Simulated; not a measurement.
In PBEsol in a plane-wave PAW code, SnO2 in the rutile structure (P4_2/mnm) relaxes to a = 4.769 Å, c = 3.212 Å. Sn has 6 nearest neighbours from 2.07 Å (octahedral); O has 3 nearest neighbours from 2.07 Å (trigonal planar). Its formation energy from the elements is -1.69 eV/atom, with no fitted shifts.

The Kohn–Sham gap is 0.92 eV (direct). The valence maximum lies at Γ and the conduction minimum at Γ. HSE06 on the same cell gives 2.75 eV. Gap from PBEsol with spin–orbit coupling: 0.93 eV. The electron mass is 0.17, 0.19, 0.19 mₑ (principal values). The hole mass is 1.3, 1.3, 1.7 mₑ (principal values).

The bulk modulus is 185 GPa. The relaxed-ion elastic constants in GPa are C11 = 230, C12 = 162, C13 = 143, C33 = 404, C44 = 89.5, C66 = 191. The elastic constants imply a Debye temperature near 519 K. Perturbation theory gives ε∞ = 4.59 (xx = yy), 4.90 (zz). Born charges are Sn +4.28, O -2.14 e.

Measured, for comparison: a (Å) 4.737 [room temperature; as given in Zenji Hiroi, Progress in Solid State Chemistry (2015), arXiv:1503.02262] against 4.769; c (Å) 3.186 [room temperature; as given in Zenji Hiroi, Progress in Solid State Chemistry (2015), arXiv:1503.02262] against 3.212; ε∞ 4.06 [temperature not stated; as given in Jiangang He, Cesare Franchini, Journal of Physics Condensed Matter (2017), arXiv:1706.08159] against 4.70. The calculation is for a static lattice.

The cell was relaxed with PBEsol under the symmetry of its start. The references are the lowest solids computed at this level, not always the standard phases (solids in place of the gases). Scalar-relativistic: spin–orbit coupling is off unless named, which matters more the heavier the elements.

Potentials: the later of the program's two PAW sets.
